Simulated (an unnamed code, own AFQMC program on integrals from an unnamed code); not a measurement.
# N₂ (triplet): quantum Monte Carlo beside coupled cluster, 6-31G

How near does AFQMC come to the top of the ladder for N₂ (triplet)?

Method: 6-31G, frozen cores; program: unnamed code, Gaussian basis, and an in-house AFQMC program on its integrals; all values are calculated.

Plan: Full CI; PBE (unrestricted); r2SCAN (unrestricted); PBE0 (unrestricted); B3LYP (unrestricted); wB97M-V (unrestricted); B2PLYP (unrestricted); CCSD(T) on ROHF; Full CI in the symmetry of the determinant; Full CI; Full CI (quintet); CCSDT(Q) on ROHF; CCSDTQ on ROHF; Phaseless AFQMC, CISD trial on ROHF; Free-projection AFQMC, single-determinant trial on ROHF; CCSD(T) on UHF; Full CI; CCSDT(Q) on UHF; CCSDTQ on UHF; Phaseless AFQMC, CISD trial on UHF; Free-projection AFQMC, single-determinant trial on UHF; Phaseless AFQMC, CID trial on UHF; Phaseless AFQMC, first-order trial on UHF.

2 further runs of the same task are left out: 2 that didn't finish.

## Step 1: The geometry

The geometry is a PBE0/def2-TZVP stationary point (not a proven minimum) of the parent state, kept for this charge and spin.

2 atoms, charge 0, spin multiplicity 3.

Atoms are counted from 1 here; the program's logs count them from 0.

Bond lengths: N1–N2 1.089 Å.

## Step 2: Full CI

The input, in.yaml:

```yaml
crystal:
  periodic: [false, false, false]
  atoms:
    - {symbol: N, position_ang: [0.000000, 0.000000, 0.000000]}
    - {symbol: N, position_ang: [0.000000, 0.000000, 1.089486]}
basis:
  gaussian: {orbitals: 6-31G}
magnetization: {spin_polarized: false, initial_magnetization: 2}
correlation: {method: fci, electrons: outside_noble_gas}
```

The run is started by

```console
$ dft run in.yaml --threads 1 --pin off --events-out ev --progress --plain --max-ram 1843MiB
```

What it wrote, shortened:

```text
Functional definition: HF
  name "HF"
  cite "Fock, Z. Phys. 61, 126 (1930) doi:10.1007/BF01340294"
  parent pbe
[...]
406 factors; integrals over basis functions are off by at most 2.0e-8 eV
[...]
mean field -2955.70052052 eV, -108.6199906834 hartree, gradient 1.8e-6 eV, S^2 2.000000; 10 other end points of the search recorded, 0 dependent functions left out
[...]
determinant -2955.70052052 eV, -108.6199906834 hartree, with singles and doubles -2960.26043916 eV, -108.7875646024 hartree
determinant -2954.66250161 eV, -108.5818441919 hartree, with singles and doubles -2960.51358761 eV, -108.7968676366 hartree
determinant -2955.70052052 eV, -108.6199906834 hartree, with singles and doubles -2960.26871425 eV, -108.7878687064 hartree
determinant -2954.66250161 eV, -108.5818441919 hartree, with singles and doubles -2960.51389908 eV, -108.7968790828 hartree
2 core orbitals not correlated: weight in the atoms' cores, before any rotation towards them, 1.000 or more for the frozen orbitals, at most 0.000 for the correlated occupied ones
reference -2955.70052052 eV, -108.6199906834 hartree; 6, 4 occupied and 10, 12 virtual orbitals, 406 factors
state -2960.81590115 eV, -108.8079774540 hartree
2 core orbitals not correlated: weight in the atoms' cores, before any rotation towards them, 1.000 or more for the frozen orbitals, at most 0.000 for the correlated occupied ones
state -2960.81500869 eV, -108.8079446570 hartree
Total energy: -2960.81590115 eV, -108.8079774540 hartree
```

It took 76 s on 1 thread of Arm Neoverse V2, shared host; peak memory 0.31 GiB.

From the report: 2,388,528 determinants, symmetry B1u.

## Step 3: PBE (unrestricted)

The input, in.yaml:

```yaml
crystal:
  periodic: [false, false, false]
  atoms:
    - {symbol: N, position_ang: [0.000000, 0.000000, 0.000000]}
    - {symbol: N, position_ang: [0.000000, 0.000000, 1.089486]}
basis:
  gaussian: {orbitals: 6-31G}
magnetization: {spin_polarized: true, initial_magnetization: 2}
hamiltonian: {xc: {name: PBE}}
output: {orbitals: {seedname: orbitals}}
```

The command is unchanged.

What it wrote, shortened:

```text
Functional definition: PBE
  name "PBE"
  cite "Perdew, Burke & Ernzerhof, Phys. Rev. Lett. 77, 3865 (1996) doi:10.1103/PhysRevLett.77.3865"
  parent pbe
[...]
268 factors; integrals over basis functions are off by at most 1.3e-4 eV
[...]
mean field -2968.19761817 eV, -109.0792505512 hartree, gradient 8.8e-6 eV, S^2 2.001675; 4 other end points of the search recorded, 0 dependent functions left out
reference -2968.19762827 eV, -109.0792509221 hartree; 8, 6 occupied and 10, 12 virtual orbitals, 268 factors
Total energy: -2968.19762827 eV, -109.0792509221 hartree
```

Run time: 0.45 s. Hardware: 1 thread of Arm Neoverse V2, shared host.

From the report: ⟨S²⟩ of the determinant 2.002 (pure triplet: 2.00).

## Step 4: r2SCAN (unrestricted)

Edit in.yaml of step 3 so:

```diff
@@ -8,3 +8,2 @@
 magnetization: {spin_polarized: true, initial_magnetization: 2}
-hamiltonian: {xc: {name: PBE}}
-output: {orbitals: {seedname: orbitals}}
+hamiltonian: {xc: {name: r2SCAN}}
```

Launched as before.

What it wrote, shortened:

```text
Functional definition: r2SCAN
  name "r2SCAN"
  cite "Furness, Kaplan, Ning, Perdew & Sun, J. Phys. Chem. Lett. 11, 8208 (2020) doi:10.1021/acs.jpclett.0c02405"
  cite "Furness, Kaplan, Ning, Perdew & Sun, J. Phys. Chem. Lett. 11, 9248 (2020) doi:10.1021/acs.jpclett.0c03077"
  parent r2scan
[...]
268 factors; integrals over basis functions are off by at most 1.3e-4 eV
[...]
mean field -2969.71915057 eV, -109.1351658357 hartree, gradient 1.7e-5 eV, S^2 2.004090; 7 other end points of the search recorded, 0 dependent functions left out
reference -2969.71915323 eV, -109.1351659333 hartree; 8, 6 occupied and 10, 12 virtual orbitals, 268 factors
Total energy: -2969.71915323 eV, -109.1351659333 hartree
```

Run time: 1.2 s. Hardware: 1 thread of Arm Neoverse V2, shared host.

From the report: ⟨S²⟩ of the determinant 2.004 (pure triplet: 2.00).

## Step 5: PBE0 (unrestricted)

Edit in.yaml of step 4 so:

```diff
@@ -8,2 +8,3 @@
 magnetization: {spin_polarized: true, initial_magnetization: 2}
-hamiltonian: {xc: {name: r2SCAN}}
+hamiltonian: {xc: {name: PBE0}}
+output: {orbitals: {seedname: orbitals}}
```

Launched as before.

What it wrote, shortened:

```text
Functional definition: PBE0
  name "PBE0"
  cite "Adamo & Barone, J. Chem. Phys. 110, 6158 (1999) doi:10.1063/1.478522"
  cite "Perdew, Burke & Ernzerhof, Phys. Rev. Lett. 77, 3865 (1996) doi:10.1103/PhysRevLett.77.3865"
  parent pbe
[...]
268 factors; integrals over basis functions are off by at most 1.3e-4 eV
[...]
mean field -2967.83069547 eV, -109.0657663906 hartree, gradient 6.4e-6 eV, S^2 2.003616; 2 other end points of the search recorded, 0 dependent functions left out
reference -2967.83070306 eV, -109.0657666696 hartree; 8, 6 occupied and 10, 12 virtual orbitals, 268 factors
Total energy: -2967.83070306 eV, -109.0657666696 hartree
```

It took 0.3 s on 1 thread of Arm Neoverse V2, shared host.

From the report: ⟨S²⟩ of the determinant 2.004 (pure triplet: 2.00).

## Step 6: B3LYP (unrestricted)

Edit in.yaml of step 5 so:

```diff
@@ -8,3 +8,2 @@
 magnetization: {spin_polarized: true, initial_magnetization: 2}
-hamiltonian: {xc: {name: PBE0}}
-output: {orbitals: {seedname: orbitals}}
+hamiltonian: {xc: {name: B3LYP}}
```

The command is unchanged.

What it wrote, shortened:

```text
Functional definition: B3LYP
  name "B3LYP"
  cite "Stephens, Devlin, Chabalowski & Frisch, J. Phys. Chem. 98, 11623 (1994) doi:10.1021/j100096a001"
  cite "Becke, Phys. Rev. A 38, 3098 (1988) doi:10.1103/PhysRevA.38.3098"
  cite "Lee, Yang & Parr, Phys. Rev. B 37, 785 (1988) doi:10.1103/PhysRevB.37.785"
  cite "Vosko, Wilk & Nusair, Can. J. Phys. 58, 1200 (1980) doi:10.1139/p80-159"
[...]
268 factors; integrals over basis functions are off by at most 1.3e-4 eV
[...]
mean field -2971.25998312 eV, -109.1917903874 hartree, gradient 9.2e-6 eV, S^2 2.003435; 2 other end points of the search recorded, 0 dependent functions left out
reference -2971.26008446 eV, -109.1917941114 hartree; 8, 6 occupied and 10, 12 virtual orbitals, 268 factors
Total energy: -2971.26008446 eV, -109.1917941114 hartree
```

Wall time 0.3 s (1 thread of Arm Neoverse V2, shared host).

From the report: ⟨S²⟩ of the determinant 2.003 (pure triplet: 2.00).

## Step 7: wB97M-V (unrestricted)

Edit in.yaml of step 6 so:

```diff
@@ -8,2 +8,3 @@
 magnetization: {spin_polarized: true, initial_magnetization: 2}
-hamiltonian: {xc: {name: B3LYP}}
+hamiltonian: {xc: {name: wB97M-V}}
+output: {orbitals: {seedname: orbitals}}
```

Launched as before.

What it wrote, shortened:

```text
Functional definition: wB97M-V
  name "wB97M-V"
  cite "Mardirossian & Head-Gordon, J. Chem. Phys. 144, 214110 (2016) doi:10.1063/1.4952647"
  cite "Becke, J. Chem. Phys. 107, 8554 (1997) doi:10.1063/1.475007"
  cite "Vydrov & Van Voorhis, J. Chem. Phys. 133, 244103 (2010) doi:10.1063/1.3521275"
  # Of w^i u^j: cxij and so on, Table III.
[...]
  gx(w, u) = 1 - cx + cx01*u + cx10*w
[...]
268 factors; integrals over basis functions are off by at most 1.3e-4 eV
78 factors; integrals over basis functions are off by at most 2.7e-6 eV
[...]
mean field -2970.25119327 eV, -109.1547180442 hartree, gradient 4.2e-6 eV, S^2 2.003345; 2 other end points of the search recorded, 0 dependent functions left out
reference -2970.25120527 eV, -109.1547184850 hartree; 8, 6 occupied and 10, 12 virtual orbitals, 268 factors
Total energy: -2970.25120527 eV, -109.1547184850 hartree
```

Run time: 1.1 s. Hardware: 1 thread of Arm Neoverse V2, shared host.

From the report: ⟨S²⟩ of the determinant 2.003 (pure triplet: 2.00).

## Step 8: B2PLYP (unrestricted)

Edit in.yaml of step 7 so:

```diff
@@ -8,3 +8,3 @@
 magnetization: {spin_polarized: true, initial_magnetization: 2}
-hamiltonian: {xc: {name: wB97M-V}}
-output: {orbitals: {seedname: orbitals}}
+hamiltonian: {xc: {name: B2PLYP}}
+correlation: {electrons: outside_noble_gas}
```

The command is unchanged.

What it wrote, shortened:

```text
Functional definition: B2PLYP
  name "B2PLYP"
  cite "Grimme, J. Chem. Phys. 124, 034108 (2006) doi:10.1063/1.2148954"
  cite "Becke, Phys. Rev. A 38, 3098 (1988) doi:10.1103/PhysRevA.38.3098"
  cite "Lee, Yang & Parr, Phys. Rev. B 37, 785 (1988) doi:10.1103/PhysRevB.37.785"
[...]
268 factors; integrals over basis functions are off by at most 1.3e-4 eV
[...]
mean field -2965.76788817 eV, -108.9899596206 hartree, gradient 3.5e-6 eV, S^2 2.007321; 6 other end points of the search recorded, 0 dependent functions left out
2 core orbitals not correlated: weight in the atoms' cores, before any rotation towards them, 1.000 or more for the frozen orbitals, at most 0.000 for the correlated occupied ones
reference -2965.76795372 eV, -108.9899620295 hartree; 6, 4 occupied and 10, 12 virtual orbitals, 268 factors
second order -7.45656089 eV of doubles, -0.00000000 eV of singles
Total energy: -2967.78122516 eV, -109.0639483903 hartree
```

Run time: 0.78 s. Hardware: 1 thread of Arm Neoverse V2, shared host.

From the report: ⟨S²⟩ of the determinant 2.007 (pure triplet: 2.00).

## Step 9: CCSD(T) on ROHF

The input, in.yaml:

```yaml
crystal:
  periodic: [false, false, false]
  atoms:
    - {symbol: N, position_ang: [0.000000, 0.000000, 0.000000]}
    - {symbol: N, position_ang: [0.000000, 0.000000, 1.089486]}
basis:
  gaussian: {orbitals: 6-31G}
magnetization: {spin_polarized: false, initial_magnetization: 2}
correlation: {method: ccsd_t, electrons: outside_noble_gas, hamiltonian_folder: ham}
```

Launched as before.

What it wrote, shortened:

```text
Functional definition: HF
  name "HF"
  cite "Fock, Z. Phys. 61, 126 (1930) doi:10.1007/BF01340294"
  parent pbe
[...]
268 factors; integrals over basis functions are off by at most 1.3e-4 eV
[...]
mean field -2955.70047879 eV, -108.6199891498 hartree, gradient 1.6e-6 eV, S^2 2.000000; 11 other end points of the search recorded, 0 dependent functions left out
[...]
determinant -2955.70047879 eV, -108.6199891498 hartree, with singles and doubles -2960.26052757 eV, -108.7875678516 hartree
[...]
reference -2954.66241431 eV, -108.5818409838 hartree; 6, 4 occupied and 10, 12 virtual orbitals, 268 factors
second order -5.89244966 eV of doubles, -0.15390008 eV of singles
cycle   1  -5.55034902 eV  change    1.2e-1 eV  update   6.4e-2
[...]
cycle   9  -5.85143954 eV  change   -5.9e-6 eV  update   8.3e-6
perturbative correction -0.21222523 eV, -0.0077991333 hartree
WARN: these amplitudes may be one of several solutions (largest doubles amplitude 0.12, level shift 2.06 eV)
Total energy: -2960.72607909 eV, -108.8046765542 hartree
```

Wall time 0.6 s (1 thread of Arm Neoverse V2, shared host).

From the report: correlation -6.0637 eV; T1 0.016; largest double amplitude 0.12. The report flags that the cluster equations may have other roots.

This run also writes the integrals to the folder ham.

## Step 10: Full CI in the symmetry of the determinant

The input, in.yaml:

```yaml
crystal:
  periodic: [false, false, false]
  atoms:
    - {symbol: N, position_ang: [0.000000, 0.000000, 0.000000]}
    - {symbol: N, position_ang: [0.000000, 0.000000, 1.089486]}
basis:
  gaussian: {orbitals: 6-31G, occupation: {up: {"Ag": 3, "B1u": 2, "B2g": 1, "B2u": 1, "B3u": 1}, down: {"Ag": 2, "B1u": 2, "B2u": 1, "B3u": 1}}}
magnetization: {spin_polarized: false, initial_magnetization: 2}
correlation: {method: fci, electrons: outside_noble_gas}
```

Launched as before.

What it wrote, shortened:

```text
Functional definition: HF
  name "HF"
  cite "Fock, Z. Phys. 61, 126 (1930) doi:10.1007/BF01340294"
  parent pbe
[...]
406 factors; integrals over basis functions are off by at most 2.0e-8 eV
[...]
mean field -2954.66250161 eV, -108.5818441919 hartree, gradient 2.4e-6 eV, S^2 2.000000; 0 other end points of the search recorded, 0 dependent functions left out
[...]
2 core orbitals not correlated: weight in the atoms' cores, before any rotation towards them, 1.000 or more for the frozen orbitals, at most 0.000 for the correlated occupied ones
reference -2954.66250161 eV, -108.5818441919 hartree; 6, 4 occupied and 10, 12 virtual orbitals, 406 factors
state -2960.78549663 eV, -108.8068601086 hartree
Total energy: -2960.78549663 eV, -108.8068601086 hartree
```

Run time: 4.9 s. Hardware: 1 thread of Arm Neoverse V2, shared host.

From the report: 2,384,928 determinants, symmetry B2g.

## Step 11: Full CI

The input, in.yaml:

```yaml
hamiltonian:
  integrals:
    folder: ../ham
correlation: {method: fci}
```

Same command.

What it wrote:

```text
Functional definition: HF
  name "HF"
  cite "Fock, Z. Phys. 61, 126 (1930) doi:10.1007/BF01340294"
  parent pbe
  exchange = exact_x
  correlation = 0
reference -2954.66241431 eV, -108.5818409838 hartree; 6, 4 occupied and 10, 12 virtual orbitals, 268 factors
state -2960.81506455 eV, -108.8079467097 hartree
Total energy: -2960.81506455 eV, -108.8079467097 hartree
```

It took 50 s on 1 thread of Arm Neoverse V2, shared host; peak memory 0.28 GiB.

From the report: 1,823,200 determinants.

## Step 12: Full CI (quintet)

The input, in.yaml:

```yaml
crystal:
  periodic: [false, false, false]
  atoms:
    - {symbol: N, position_ang: [0.000000, 0.000000, 0.000000]}
    - {symbol: N, position_ang: [0.000000, 0.000000, 1.089486]}
basis:
  gaussian: {orbitals: 6-31G}
magnetization: {spin_polarized: false, initial_magnetization: 4}
correlation: {method: fci, electrons: outside_noble_gas}
```

Launched as before.

What it wrote, shortened:

```text
Functional definition: HF
  name "HF"
  cite "Fock, Z. Phys. 61, 126 (1930) doi:10.1007/BF01340294"
  parent pbe
[...]
406 factors; integrals over basis functions are off by at most 2.0e-8 eV
[...]
mean field -2949.89094578 eV, -108.4064927494 hartree, gradient 2.3e-6 eV, S^2 6.000000; 14 other end points of the search recorded, 0 dependent functions left out
[...]
reference -2949.85899333 eV, -108.4053185187 hartree; 7, 3 occupied and 9, 13 virtual orbitals, 406 factors
state -2953.45312324 eV, -108.5374003566 hartree
2 core orbitals not correlated: weight in the atoms' cores, before any rotation towards them, 1.000 or more for the frozen orbitals, at most 0.000 for the correlated occupied ones
state -2953.45398900 eV, -108.5374321728 hartree
Total energy: -2953.45398900 eV, -108.5374321728 hartree
```

Run time: 35 s. Hardware: 1 thread of Arm Neoverse V2, shared host.

From the report: 800,800 determinants, symmetry B3u.

## Step 13: CCSDT(Q) on ROHF

The input, in.yaml:

```yaml
crystal:
  periodic: [false, false, false]
  atoms:
    - {symbol: N, position_ang: [0.000000, 0.000000, 0.000000]}
    - {symbol: N, position_ang: [0.000000, 0.000000, 1.089486]}
basis:
  gaussian: {orbitals: 6-31G}
magnetization: {spin_polarized: false, initial_magnetization: 2}
correlation: {method: ccsdt_q, electrons: outside_noble_gas}
```

The command is unchanged.

What it wrote, shortened:

```text
Functional definition: HF
  name "HF"
  cite "Fock, Z. Phys. 61, 126 (1930) doi:10.1007/BF01340294"
  parent pbe
[...]
406 factors; integrals over basis functions are off by at most 2.0e-8 eV
[...]
mean field -2955.70052052 eV, -108.6199906834 hartree, gradient 1.8e-6 eV, S^2 2.000000; 11 other end points of the search recorded, 0 dependent functions left out
[...]
determinant -2955.70052052 eV, -108.6199906834 hartree, with singles and doubles -2960.26056922 eV, -108.7875693820 hartree
[...]
reference -2954.66250161 eV, -108.5818441919 hartree; 6, 4 occupied and 10, 12 virtual orbitals, 406 factors
second order -5.89246274 eV of doubles, -0.15390188 eV of singles
cycle   1  -5.55035199 eV  change    1.2e-1 eV  update   7.4e-2
[...]
cycle  15  -6.06812679 eV  change    3.1e-7 eV  update   6.3e-7
perturbative correction -0.05367787 eV, -0.0019726254 hartree
WARN: these amplitudes may be one of several solutions (largest doubles amplitude 0.13, level shift 2.06 eV)
Total energy: -2960.78430627 eV, -108.8068163639 hartree
```

Run time: 3.5 s. Hardware: 1 thread of Arm Neoverse V2, shared host.

From the report: correlation -6.1218 eV; T1 0.015; largest double amplitude 0.13. The report flags that the cluster equations may have other roots.

## Step 14: CCSDTQ on ROHF

Edit in.yaml of step 13 so:

```diff
@@ -8,2 +8,2 @@
 magnetization: {spin_polarized: false, initial_magnetization: 2}
-correlation: {method: ccsdt_q, electrons: outside_noble_gas}
+correlation: {method: ccsdtq, electrons: outside_noble_gas}
```

The command is unchanged.

What it wrote, shortened:

```text
Functional definition: HF
  name "HF"
  cite "Fock, Z. Phys. 61, 126 (1930) doi:10.1007/BF01340294"
  parent pbe
[...]
406 factors; integrals over basis functions are off by at most 2.0e-8 eV
[...]
mean field -2955.70052052 eV, -108.6199906834 hartree, gradient 1.8e-6 eV, S^2 2.000000; 11 other end points of the search recorded, 0 dependent functions left out
[...]
determinant -2955.70052052 eV, -108.6199906834 hartree, with singles and doubles -2960.26056922 eV, -108.7875693820 hartree
[...]
reference -2954.66250161 eV, -108.5818441919 hartree; 6, 4 occupied and 10, 12 virtual orbitals, 406 factors
second order -5.89246274 eV of doubles, -0.15390188 eV of singles
cycle   1  -5.55035199 eV  change    1.2e-1 eV  update   7.4e-2
[...]
cycle  16  -6.11691006 eV  change   -1.4e-8 eV  update   9.8e-7
WARN: these amplitudes may be one of several solutions (largest doubles amplitude 0.13, level shift 2.06 eV)
Total energy: -2960.77941167 eV, -108.8066364906 hartree
```

Wall time 29 s (1 thread of Arm Neoverse V2, shared host); peak memory 0.38 GiB.

From the report: correlation -6.1169 eV; T1 0.015; largest double amplitude 0.13. The report flags that the cluster equations may have other roots.

## Step 15: Phaseless AFQMC, CISD trial on ROHF

It reads the integrals that the CCSD(T) run on this determinant wrote.

The run is started by

```console
$ afqmc ham --method phaseless --trial cisd --walkers 190 --populations 1 --least-time 40 --time-step 0.005 --steps-per-block 50 --equilibration-blocks 28 --max-blocks 300 --target-error 0.00038 --factor-cut 1e-05 --start spin_pure --seed 6108 --release-times 0.24,0.51,0.99,1.62,2.4 --release-step 0.03 --release-every 4 --taylor-order 6
```

What it wrote:

```text
orbitals 16  electrons 6 4  factors 95 of 268
reference energy -108.58184098 Eh
CCSD correlation -0.21503634 Eh in 11 cycles, weight of the determinant in the CISD state 0.9050
energy of the start -108.796877 Eh
 block  time / (1/Eh)  mean weight  energy / Eh
     1     0.250  0.9999  -108.794806
     2     0.500  0.9999  -108.796603
     3     0.750  1.0005  -108.801582
     4     1.000  0.9989  -108.802339
     5     1.250  0.9999  -108.803416
     6     1.500  0.9993  -108.804124
     7     1.750  1.0008  -108.809482
     8     2.000  1.0007  -108.801614
     9     2.250  1.0001  -108.805272
    10     2.500  1.0010  -108.807192
    11     2.750  1.0012  -108.801653
    16     4.000  0.9998  -108.798476
    21     5.250  1.0006  -108.796217
    26     6.500  0.9991  -108.799840
    31     7.750  0.9998  -108.807371
    36     9.000  1.0009  -108.806946
    41    10.250  1.0007  -108.801029
    46    11.500  0.9990  -108.806103
    51    12.750  0.9999  -108.798717
    56    14.000  0.9983  -108.807208
    61    15.250  0.9994  -108.804569
    66    16.500  1.0009  -108.801441
    71    17.750  1.0020  -108.812642
    76    19.000  0.9996  -108.798500
    81    20.250  1.0013  -108.808227
    86    21.500  1.0012  -108.804415
    91    22.750  1.0009  -108.803256
    96    24.000  0.9992  -108.810950
   101    25.250  1.0006  -108.808558
   106    26.500  1.0003  -108.810068
   111    27.750  0.9991  -108.798359
   116    29.000  0.9994  -108.794291
   121    30.250  0.9961  -108.811130
   126    31.500  0.9999  -108.801107
   131    32.750  1.0006  -108.799102
   136    34.000  1.0008  -108.808297
   141    35.250  0.9996  -108.801376
   146    36.500  0.9987  -108.806588
   151    37.750  1.0007  -108.801068
   156    39.000  0.9985  -108.808136
   161    40.250  0.9998  -108.807931
   166    41.500  1.0001  -108.823093
   171    42.750  0.9999  -108.798876
   176    44.000  0.9992  -108.805869
   181    45.250  0.9994  -108.801716
   186    46.500  1.0008  -108.800482
   191    47.750  1.0017  -108.799139
   196    49.000  0.9998  -108.803835
   201    50.250  1.0016  -108.805970
   206    51.500  0.9958  -108.800273
   211    52.750  0.9989  -108.802626
   216    54.000  0.9996  -108.804053
   221    55.250  0.9988  -108.807550
   226    56.500  1.0012  -108.808261
   231    57.750  1.0001  -108.810799
   236    59.000  0.9984  -108.808138
blocks merged  error / Eh  count
     1  0.000346  210
     2  0.000360  105
     4  0.000347  52
     8  0.000346  26
    16  0.000352  13
released: time / (1/Eh)  energy / Eh  error  mean overlap
  0.24  -108.804638  0.000601  1.0002
  0.51  -108.805079  0.000509  1.0024
  0.99  -108.806396  0.000496  1.0039
  1.62  -108.805950  0.000552  1.0007
  2.40  -108.805378  0.000606  1.0248
energy -108.803706 +/- 0.000347 Eh
```

Energy -2960.6997 ± 0.0094 eV. Caveats: constraint bias not in the error; other roots.

(Continued in part 2 of 2.)
